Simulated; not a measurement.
# BSiNH (quartet): PBE, BLYP, r2SCAN, B97M-V, PBE0, B3LYP over vertical spin and charge gaps, def2-QZVPP

How well do these functionals follow the top wave-function level for BSiNH (quartet) over vertical spin and charge gaps?

Program: an electronic-structure code, Gaussian basis. Level of theory: def2-QZVPP, all electrons in the functionals. These are calculated values, not measurements.

The runs, in order: PBE, BLYP, r2SCAN, B97M-V, PBE0, B3LYP, at charge 0, quartet; charge 0, doublet; charge 0, sextet; charge 1, triplet; charge 1, quintet.

**1. What is computed**

The geometry is a PBE0/def2-TZVP stationary point (not a proven minimum).

4 atoms, charge 0, spin multiplicity 4.

Atoms are counted from 1 here; the program's logs count them from 0.

Bond lengths: N1–B2 1.323 Å, B2–Si3 1.932 Å, Si3–H4 1.485 Å. Angles: N1–B2–Si3 176.5°, B2–Si3–H4 121.5°.

No dispersion term is added; B97M-V holds VV10 nonlocal correlation. B3LYP takes the VWN-RPA correlation.

The geometry shown and the zero of energy belong to the point charge 0, quartet. The yardstick, UCCSD(T), and other wave-function levels (R restricted, U unrestricted, valence and pair active spaces) come from earlier runs.

**2. PBE, charge 0, quartet**

Contents of in.yaml:

```yaml
crystal:
  periodic: [false, false, false]
  atoms:
    - {symbol: N, position_ang: [0.000000, 0.051693, 2.035342]}
    - {symbol: B, position_ang: [0.000000, 0.044493, 0.712376]}
    - {symbol: Si, position_ang: [0.000000, -0.083412, -1.214889]}
    - {symbol: H, position_ang: [0.000000, 1.128664, -2.072682]}
basis:
  gaussian: {orbitals: "def2-QZVPP.json"}
magnetization: {spin_polarized: true, initial_magnetization: 3}
hamiltonian: {xc: {name: PBE}}
output: {orbitals: {seedname: orbitals}}
```

The run is started by

```
dft run in.yaml --threads 1 --pin off --events-out ev --progress --plain --max-ram 2393MiB
```

The log of the run, cut to the lines that bear on the results:

```text
Functional definition: PBE
  name "PBE"
  cite "Perdew, Burke & Ernzerhof, Phys. Rev. Lett. 77, 3865 (1996) doi:10.1103/PhysRevLett.77.3865"
  parent pbe
[...]
783 factors; their error is unknown
[...]
mean field -10049.22367616 eV, -369.3021584903 hartree, gradient 5.6e-6 eV, S^2 3.759646; 6 other end points of the search recorded, 0 dependent functions left out
reference -10049.22372215 eV, -369.3021601807 hartree; 15, 12 occupied and 199, 202 virtual orbitals, 783 factors
Total energy: -10049.22372215 eV, -369.3021601807 hartree
```

Run time: 31 s. Hardware: 1 thread of Arm Neoverse V1, shared host; peak memory 0.45 GiB.

From the report: ⟨S²⟩ of the determinant 3.760 (pure quartet: 3.75).

**3. PBE, charge 0, doublet**

Edit in.yaml of step 2 so:

```diff
@@ -9,3 +9,3 @@
   gaussian: {orbitals: "def2-QZVPP.json"}
-magnetization: {spin_polarized: true, initial_magnetization: 3}
+magnetization: {spin_polarized: true, initial_magnetization: 1}
 hamiltonian: {xc: {name: PBE}}
```

Launched as before.

The log of the run, cut to the lines that bear on the results:

```text
Functional definition: PBE
  name "PBE"
  cite "Perdew, Burke & Ernzerhof, Phys. Rev. Lett. 77, 3865 (1996) doi:10.1103/PhysRevLett.77.3865"
  parent pbe
[...]
783 factors; their error is unknown
[...]
mean field -10050.30206098 eV, -369.3417884015 hartree, gradient 1.1e-5 eV, S^2 0.761586; 15 other end points of the search recorded, 0 dependent functions left out
reference -10050.30210397 eV, -369.3417899815 hartree; 14, 13 occupied and 200, 201 virtual orbitals, 783 factors
Total energy: -10050.30210397 eV, -369.3417899815 hartree
```

Run time: 49 s. Hardware: 1 thread of Arm Neoverse V1, shared host; peak memory 0.53 GiB.

From the report: ⟨S²⟩ of the determinant 0.762 (pure doublet: 0.75).

From charge 0, quartet: -24.9 kcal/mol.

**4. PBE, charge 0, sextet**

Edit in.yaml of step 3 so:

```diff
@@ -9,3 +9,3 @@
   gaussian: {orbitals: "def2-QZVPP.json"}
-magnetization: {spin_polarized: true, initial_magnetization: 1}
+magnetization: {spin_polarized: true, initial_magnetization: 5}
 hamiltonian: {xc: {name: PBE}}
```

The command is unchanged.

The log of the run, cut to the lines that bear on the results:

```text
Functional definition: PBE
  name "PBE"
  cite "Perdew, Burke & Ernzerhof, Phys. Rev. Lett. 77, 3865 (1996) doi:10.1103/PhysRevLett.77.3865"
  parent pbe
[...]
783 factors; their error is unknown
[...]
mean field -10044.73195741 eV, -369.1370908711 hartree, gradient 3.3e-5 eV, S^2 8.758217; 10 other end points of the search recorded, 0 dependent functions left out
reference -10044.73200658 eV, -369.1370926778 hartree; 16, 11 occupied and 198, 203 virtual orbitals, 783 factors
Total energy: -10044.73200658 eV, -369.1370926778 hartree
```

Wall time 29 s (1 thread of Arm Neoverse V1, shared host); peak memory 0.45 GiB.

From the report: ⟨S²⟩ of the determinant 8.758 (pure sextet: 8.75).

From charge 0, quartet: +103.6 kcal/mol.

**5. PBE, charge 1, triplet**

Edit in.yaml of step 4 so:

```diff
@@ -9,3 +9,4 @@
   gaussian: {orbitals: "def2-QZVPP.json"}
-magnetization: {spin_polarized: true, initial_magnetization: 5}
+total_charge: 1
+magnetization: {spin_polarized: true, initial_magnetization: 2}
 hamiltonian: {xc: {name: PBE}}
```

The command is unchanged.

The log of the run, cut to the lines that bear on the results:

```text
Functional definition: PBE
  name "PBE"
  cite "Perdew, Burke & Ernzerhof, Phys. Rev. Lett. 77, 3865 (1996) doi:10.1103/PhysRevLett.77.3865"
  parent pbe
[...]
783 factors; their error is unknown
[...]
mean field -10040.63044016 eV, -368.9863628920 hartree, gradient 9.1e-6 eV, S^2 2.007539; 15 other end points of the search recorded, 0 dependent functions left out
reference -10040.63048679 eV, -368.9863646058 hartree; 14, 12 occupied and 200, 202 virtual orbitals, 783 factors
Total energy: -10040.63048679 eV, -368.9863646058 hartree
```

Wall time 42 s (1 thread of Arm Neoverse V1, shared host); peak memory 0.46 GiB.

From the report: ⟨S²⟩ of the determinant 2.008 (pure triplet: 2.00).

From charge 0, quartet: +198.2 kcal/mol.

**6. PBE, charge 1, quintet**

Edit in.yaml of step 5 so:

```diff
@@ -10,3 +10,3 @@
 total_charge: 1
-magnetization: {spin_polarized: true, initial_magnetization: 2}
+magnetization: {spin_polarized: true, initial_magnetization: 4}
 hamiltonian: {xc: {name: PBE}}
```

Launched as before.

The log of the run, cut to the lines that bear on the results:

```text
Functional definition: PBE
  name "PBE"
  cite "Perdew, Burke & Ernzerhof, Phys. Rev. Lett. 77, 3865 (1996) doi:10.1103/PhysRevLett.77.3865"
  parent pbe
[...]
783 factors; their error is unknown
[...]
mean field -10038.70073291 eV, -368.9154474588 hartree, gradient 2.3e-5 eV, S^2 6.009221; 8 other end points of the search recorded, 0 dependent functions left out
reference -10038.70078144 eV, -368.9154492422 hartree; 15, 11 occupied and 199, 203 virtual orbitals, 783 factors
Total energy: -10038.70078144 eV, -368.9154492422 hartree
```

It took 27 s on 1 thread of Arm Neoverse V1, shared host; peak memory 0.44 GiB.

From the report: ⟨S²⟩ of the determinant 6.009 (pure quintet: 6.00).

From charge 0, quartet: +242.7 kcal/mol.

**7. BLYP, charge 0, quartet**

Edit in.yaml of step 6 so:

```diff
@@ -9,5 +9,3 @@
   gaussian: {orbitals: "def2-QZVPP.json"}
-total_charge: 1
-magnetization: {spin_polarized: true, initial_magnetization: 4}
-hamiltonian: {xc: {name: PBE}}
-output: {orbitals: {seedname: orbitals}}
+magnetization: {spin_polarized: true, initial_magnetization: 3}
+hamiltonian: {xc: {name: BLYP}}
```

Launched as before.

The log of the run, cut to the lines that bear on the results:

```text
Functional definition: BLYP
  name "BLYP"
  cite "Becke, Phys. Rev. A 38, 3098 (1988) doi:10.1103/PhysRevA.38.3098"
  cite "Lee, Yang & Parr, Phys. Rev. B 37, 785 (1988) doi:10.1103/PhysRevB.37.785"
[...]
783 factors; their error is unknown
[...]
mean field -10055.66854259 eV, -369.5390029632 hartree, gradient 1.2e-6 eV, S^2 3.758640; 6 other end points of the search recorded, 0 dependent functions left out
reference -10055.66885441 eV, -369.5390144223 hartree; 15, 12 occupied and 199, 202 virtual orbitals, 783 factors
Total energy: -10055.66885441 eV, -369.5390144223 hartree
```

It took 37 s on 1 thread of Arm Neoverse V1, shared host; peak memory 0.44 GiB.

From the report: ⟨S²⟩ of the determinant 3.759 (pure quartet: 3.75).

**8. BLYP, charge 0, doublet**

Edit in.yaml of step 7 so:

```diff
@@ -9,3 +9,3 @@
   gaussian: {orbitals: "def2-QZVPP.json"}
-magnetization: {spin_polarized: true, initial_magnetization: 3}
+magnetization: {spin_polarized: true, initial_magnetization: 1}
 hamiltonian: {xc: {name: BLYP}}
```

Same command.

The log of the run, cut to the lines that bear on the results:

```text
Functional definition: BLYP
  name "BLYP"
  cite "Becke, Phys. Rev. A 38, 3098 (1988) doi:10.1103/PhysRevA.38.3098"
  cite "Lee, Yang & Parr, Phys. Rev. B 37, 785 (1988) doi:10.1103/PhysRevB.37.785"
[...]
783 factors; their error is unknown
[...]
mean field -10056.91757681 eV, -369.5849041240 hartree, gradient 2.3e-5 eV, S^2 0.760574; 13 other end points of the search recorded, 0 dependent functions left out
reference -10056.91788523 eV, -369.5849154586 hartree; 14, 13 occupied and 200, 201 virtual orbitals, 783 factors
Total energy: -10056.91788523 eV, -369.5849154586 hartree
```

Wall time 51 s (1 thread of Arm Neoverse V1, shared host); peak memory 0.52 GiB.

From the report: ⟨S²⟩ of the determinant 0.761 (pure doublet: 0.75).

From charge 0, quartet: -28.8 kcal/mol.

**9. BLYP, charge 0, sextet**

Edit in.yaml of step 8 so:

```diff
@@ -9,3 +9,3 @@
   gaussian: {orbitals: "def2-QZVPP.json"}
-magnetization: {spin_polarized: true, initial_magnetization: 1}
+magnetization: {spin_polarized: true, initial_magnetization: 5}
 hamiltonian: {xc: {name: BLYP}}
```

Same command.

The log of the run, cut to the lines that bear on the results:

```text
Functional definition: BLYP
  name "BLYP"
  cite "Becke, Phys. Rev. A 38, 3098 (1988) doi:10.1103/PhysRevA.38.3098"
  cite "Lee, Yang & Parr, Phys. Rev. B 37, 785 (1988) doi:10.1103/PhysRevB.37.785"
[...]
783 factors; their error is unknown
[...]
mean field -10051.00999476 eV, -369.3678044882 hartree, gradient 2.9e-5 eV, S^2 8.756586; 11 other end points of the search recorded, 0 dependent functions left out
reference -10051.01030521 eV, -369.3678158968 hartree; 16, 11 occupied and 198, 203 virtual orbitals, 783 factors
Total energy: -10051.01030521 eV, -369.3678158968 hartree
```

Wall time 34 s (1 thread of Arm Neoverse V1, shared host); peak memory 0.45 GiB.

From the report: ⟨S²⟩ of the determinant 8.757 (pure sextet: 8.75).

From charge 0, quartet: +107.4 kcal/mol.

**10. BLYP, charge 1, triplet**

Edit in.yaml of step 9 so:

```diff
@@ -9,3 +9,4 @@
   gaussian: {orbitals: "def2-QZVPP.json"}
-magnetization: {spin_polarized: true, initial_magnetization: 5}
+total_charge: 1
+magnetization: {spin_polarized: true, initial_magnetization: 2}
 hamiltonian: {xc: {name: BLYP}}
```

Launched as before.

The log of the run, cut to the lines that bear on the results:

```text
Functional definition: BLYP
  name "BLYP"
  cite "Becke, Phys. Rev. A 38, 3098 (1988) doi:10.1103/PhysRevA.38.3098"
  cite "Lee, Yang & Parr, Phys. Rev. B 37, 785 (1988) doi:10.1103/PhysRevB.37.785"
[...]
783 factors; their error is unknown
[...]
mean field -10047.35034067 eV, -369.2333146811 hartree, gradient 8.8e-6 eV, S^2 2.008062; 13 other end points of the search recorded, 0 dependent functions left out
reference -10047.35066180 eV, -369.2333264824 hartree; 14, 12 occupied and 200, 202 virtual orbitals, 783 factors
Total energy: -10047.35066180 eV, -369.2333264824 hartree
```

Run time: 43 s. Hardware: 1 thread of Arm Neoverse V1, shared host; peak memory 0.5 GiB.

From the report: ⟨S²⟩ of the determinant 2.008 (pure triplet: 2.00).

From charge 0, quartet: +191.8 kcal/mol.

**11. BLYP, charge 1, quintet**

Edit in.yaml of step 10 so:

```diff
@@ -10,3 +10,3 @@
 total_charge: 1
-magnetization: {spin_polarized: true, initial_magnetization: 2}
+magnetization: {spin_polarized: true, initial_magnetization: 4}
 hamiltonian: {xc: {name: BLYP}}
```

The command is unchanged.

The log of the run, cut to the lines that bear on the results:

```text
Functional definition: BLYP
  name "BLYP"
  cite "Becke, Phys. Rev. A 38, 3098 (1988) doi:10.1103/PhysRevA.38.3098"
  cite "Lee, Yang & Parr, Phys. Rev. B 37, 785 (1988) doi:10.1103/PhysRevB.37.785"
[...]
783 factors; their error is unknown
[...]
mean field -10045.23020602 eV, -369.1554011698 hartree, gradient 2.9e-5 eV, S^2 6.007125; 9 other end points of the search recorded, 0 dependent functions left out
reference -10045.23052048 eV, -369.1554127260 hartree; 15, 11 occupied and 199, 203 virtual orbitals, 783 factors
Total energy: -10045.23052048 eV, -369.1554127260 hartree
```

Wall time 33 s (1 thread of Arm Neoverse V1, shared host); peak memory 0.47 GiB.

From the report: ⟨S²⟩ of the determinant 6.007 (pure quintet: 6.00).

From charge 0, quartet: +240.7 kcal/mol.

**12. r2SCAN, charge 0, quartet**

Edit in.yaml of step 11 so:

```diff
@@ -9,4 +9,3 @@
   gaussian: {orbitals: "def2-QZVPP.json"}
-total_charge: 1
-magnetization: {spin_polarized: true, initial_magnetization: 4}
-hamiltonian: {xc: {name: BLYP}}
+magnetization: {spin_polarized: true, initial_magnetization: 3}
+hamiltonian: {xc: {name: r2SCAN}}
```

The command is unchanged.

The log of the run, cut to the lines that bear on the results:

```text
Functional definition: r2SCAN
  name "r2SCAN"
  cite "Furness, Kaplan, Ning, Perdew & Sun, J. Phys. Chem. Lett. 11, 8208 (2020) doi:10.1021/acs.jpclett.0c02405"
  cite "Furness, Kaplan, Ning, Perdew & Sun, J. Phys. Chem. Lett. 11, 9248 (2020) doi:10.1021/acs.jpclett.0c03077"
  parent r2scan
[...]
783 factors; their error is unknown
[...]
mean field -10054.17896763 eV, -369.4842620932 hartree, gradient 3.2e-6 eV, S^2 3.773345; 5 other end points of the search recorded, 0 dependent functions left out
reference -10054.17898673 eV, -369.4842627951 hartree; 15, 12 occupied and 199, 202 virtual orbitals, 783 factors
Total energy: -10054.17898673 eV, -369.4842627951 hartree
```

Run time: 63 s. Hardware: 1 thread of Arm Neoverse V1, shared host; peak memory 0.5 GiB.

From the report: ⟨S²⟩ of the determinant 3.773 (pure quartet: 3.75).

**13. r2SCAN, charge 0, doublet**

Edit in.yaml of step 12 so:

```diff
@@ -9,3 +9,3 @@
   gaussian: {orbitals: "def2-QZVPP.json"}
-magnetization: {spin_polarized: true, initial_magnetization: 3}
+magnetization: {spin_polarized: true, initial_magnetization: 1}
 hamiltonian: {xc: {name: r2SCAN}}
```

Same command.

The log of the run, cut to the lines that bear on the results:

```text
Functional definition: r2SCAN
  name "r2SCAN"
  cite "Furness, Kaplan, Ning, Perdew & Sun, J. Phys. Chem. Lett. 11, 8208 (2020) doi:10.1021/acs.jpclett.0c02405"
  cite "Furness, Kaplan, Ning, Perdew & Sun, J. Phys. Chem. Lett. 11, 9248 (2020) doi:10.1021/acs.jpclett.0c03077"
  parent r2scan
[...]
783 factors; their error is unknown
[...]
mean field -10054.86425664 eV, -369.5094459997 hartree, gradient 2.4e-5 eV, S^2 1.177527; 13 other end points of the search recorded, 0 dependent functions left out
reference -10054.86427594 eV, -369.5094467088 hartree; 14, 13 occupied and 200, 201 virtual orbitals, 783 factors
Total energy: -10054.86427594 eV, -369.5094467088 hartree
```

It took 2.2 min on 1 thread of Arm Neoverse V1, shared host; peak memory 0.58 GiB.

From the report: ⟨S²⟩ of the determinant 1.178 (pure doublet: 0.75).

From charge 0, quartet: -15.8 kcal/mol.

**14. r2SCAN, charge 0, sextet**

Edit in.yaml of step 13 so:

```diff
@@ -9,3 +9,3 @@
   gaussian: {orbitals: "def2-QZVPP.json"}
-magnetization: {spin_polarized: true, initial_magnetization: 1}
+magnetization: {spin_polarized: true, initial_magnetization: 5}
 hamiltonian: {xc: {name: r2SCAN}}
```

Launched as before.

The log of the run, cut to the lines that bear on the results:

```text
Functional definition: r2SCAN
  name "r2SCAN"
  cite "Furness, Kaplan, Ning, Perdew & Sun, J. Phys. Chem. Lett. 11, 8208 (2020) doi:10.1021/acs.jpclett.0c02405"
  cite "Furness, Kaplan, Ning, Perdew & Sun, J. Phys. Chem. Lett. 11, 9248 (2020) doi:10.1021/acs.jpclett.0c03077"
  parent r2scan
[...]
783 factors; their error is unknown
[...]
mean field -10049.86134088 eV, -369.3255922367 hartree, gradient 5.0e-5 eV, S^2 8.765996; 3 other end points of the search recorded, 0 dependent functions left out
reference -10049.86136140 eV, -369.3255929909 hartree; 16, 11 occupied and 198, 203 virtual orbitals, 783 factors
Total energy: -10049.86136140 eV, -369.3255929909 hartree
```

Wall time 29 s (1 thread of Arm Neoverse V1, shared host); peak memory 0.44 GiB.

From the report: ⟨S²⟩ of the determinant 8.766 (pure sextet: 8.75).

From charge 0, quartet: +99.6 kcal/mol.

**15. r2SCAN, charge 1, triplet**

Edit in.yaml of step 14 so:

```diff
@@ -9,3 +9,4 @@
   gaussian: {orbitals: "def2-QZVPP.json"}
-magnetization: {spin_polarized: true, initial_magnetization: 5}
+total_charge: 1
+magnetization: {spin_polarized: true, initial_magnetization: 2}
 hamiltonian: {xc: {name: r2SCAN}}
```

Launched as before.

The log of the run, cut to the lines that bear on the results:

```text
Functional definition: r2SCAN
  name "r2SCAN"
  cite "Furness, Kaplan, Ning, Perdew & Sun, J. Phys. Chem. Lett. 11, 8208 (2020) doi:10.1021/acs.jpclett.0c02405"
  cite "Furness, Kaplan, Ning, Perdew & Sun, J. Phys. Chem. Lett. 11, 9248 (2020) doi:10.1021/acs.jpclett.0c03077"
  parent r2scan
[...]
783 factors; their error is unknown
[...]
mean field -10045.38888326 eV, -369.1612324508 hartree, gradient 1.0e-5 eV, S^2 2.027769; 9 other end points of the search recorded, 0 dependent functions left out
reference -10045.38890001 eV, -369.1612330663 hartree; 14, 12 occupied and 200, 202 virtual orbitals, 783 factors
Total energy: -10045.38890001 eV, -369.1612330663 hartree
```

It took 60 s on 1 thread of Arm Neoverse V1, shared host; peak memory 0.49 GiB.

From the report: ⟨S²⟩ of the determinant 2.028 (pure triplet: 2.00).

From charge 0, quartet: +202.7 kcal/mol.

**16. r2SCAN, charge 1, quintet**

Edit in.yaml of step 15 so:

```diff
@@ -10,3 +10,3 @@
 total_charge: 1
-magnetization: {spin_polarized: true, initial_magnetization: 2}
+magnetization: {spin_polarized: true, initial_magnetization: 4}
 hamiltonian: {xc: {name: r2SCAN}}
```

Launched as before.

The log of the run, cut to the lines that bear on the results:

```text
Functional definition: r2SCAN
  name "r2SCAN"
  cite "Furness, Kaplan, Ning, Perdew & Sun, J. Phys. Chem. Lett. 11, 8208 (2020) doi:10.1021/acs.jpclett.0c02405"
  cite "Furness, Kaplan, Ning, Perdew & Sun, J. Phys. Chem. Lett. 11, 9248 (2020) doi:10.1021/acs.jpclett.0c03077"
  parent r2scan
[...]
783 factors; their error is unknown
[...]
mean field -10043.75104414 eV, -369.1010429733 hartree, gradient 2.4e-5 eV, S^2 6.018753; 3 other end points of the search recorded, 0 dependent functions left out
reference -10043.75106222 eV, -369.1010436376 hartree; 15, 11 occupied and 199, 203 virtual orbitals, 783 factors
Total energy: -10043.75106222 eV, -369.1010436376 hartree
```

Wall time 31 s (1 thread of Arm Neoverse V1, shared host); peak memory 0.46 GiB.

From the report: ⟨S²⟩ of the determinant 6.019 (pure quintet: 6.00).

From charge 0, quartet: +240.5 kcal/mol.

**17. B97M-V, charge 0, quartet**

Edit in.yaml of step 16 so:

```diff
@@ -9,4 +9,3 @@
   gaussian: {orbitals: "def2-QZVPP.json"}
-total_charge: 1
-magnetization: {spin_polarized: true, initial_magnetization: 4}
-hamiltonian: {xc: {name: r2SCAN}}
+magnetization: {spin_polarized: true, initial_magnetization: 3}
+hamiltonian: {xc: {name: B97M-V}}
```

Same command.

The log of the run, cut to the lines that bear on the results:

```text
Functional definition: B97M-V
  name "B97M-V"
  cite "Mardirossian & Head-Gordon, J. Chem. Phys. 142, 074111 (2015) doi:10.1063/1.4907719"
  cite "Becke, J. Chem. Phys. 107, 8554 (1997) doi:10.1063/1.475007"
  cite "Vydrov & Van Voorhis, J. Chem. Phys. 133, 244103 (2010) doi:10.1063/1.3521275"
  # Of w^i u^j: cxij and so on, Table III.
[...]
  gx(w, u) = cx00 + cx01*u + cx02*u^2 + (cx10 + cx11*u)*w
[...]
  gos(w, u) = cos00 + cos01*u + cos03*u^3 + cos10*w + cos32*w^3*u^2
[...]
      + integral(e_c_pw_mod_opposite_spin*gos(b97_w_opposite, b97_u_opposite)) + vv10(b, c)
783 factors; their error is unknown
[...]
mean field -10054.09246957 eV, -369.4810833479 hartree, gradient 3.8e-6 eV, S^2 3.765102; 5 other end points of the search recorded, 0 dependent functions left out
reference -10054.09253506 eV, -369.4810857547 hartree; 15, 12 occupied and 199, 202 virtual orbitals, 783 factors
Total energy: -10054.09253506 eV, -369.4810857547 hartree
```

Run time: 1.9 min. Hardware: 1 thread of Arm Neoverse V1, shared host; peak memory 0.58 GiB.

From the report: ⟨S²⟩ of the determinant 3.765 (pure quartet: 3.75).

**18. B97M-V, charge 0, doublet**

Edit in.yaml of step 17 so:

```diff
@@ -9,3 +9,3 @@
   gaussian: {orbitals: "def2-QZVPP.json"}
-magnetization: {spin_polarized: true, initial_magnetization: 3}
+magnetization: {spin_polarized: true, initial_magnetization: 1}
 hamiltonian: {xc: {name: B97M-V}}
```

Launched as before.

The log of the run, cut to the lines that bear on the results:

```text
Functional definition: B97M-V
  name "B97M-V"
  cite "Mardirossian & Head-Gordon, J. Chem. Phys. 142, 074111 (2015) doi:10.1063/1.4907719"
  cite "Becke, J. Chem. Phys. 107, 8554 (1997) doi:10.1063/1.475007"
  cite "Vydrov & Van Voorhis, J. Chem. Phys. 133, 244103 (2010) doi:10.1063/1.3521275"
  # Of w^i u^j: cxij and so on, Table III.
[...]
  gx(w, u) = cx00 + cx01*u + cx02*u^2 + (cx10 + cx11*u)*w
[...]
  gos(w, u) = cos00 + cos01*u + cos03*u^3 + cos10*w + cos32*w^3*u^2
[...]
      + integral(e_c_pw_mod_opposite_spin*gos(b97_w_opposite, b97_u_opposite)) + vv10(b, c)
783 factors; their error is unknown
[...]
mean field -10054.90432879 eV, -369.5109186239 hartree, gradient 6.6e-6 eV, S^2 0.785902; 16 other end points of the search recorded, 0 dependent functions left out
reference -10054.90439073 eV, -369.5109209003 hartree; 14, 13 occupied and 200, 201 virtual orbitals, 783 factors
Total energy: -10054.90439073 eV, -369.5109209003 hartree
```

Wall time 2.8 min (1 thread of Arm Neoverse V1, shared host); peak memory 0.65 GiB.

From the report: ⟨S²⟩ of the determinant 0.786 (pure doublet: 0.75).

From charge 0, quartet: -18.7 kcal/mol.

(Continued in part 2 of 2.)
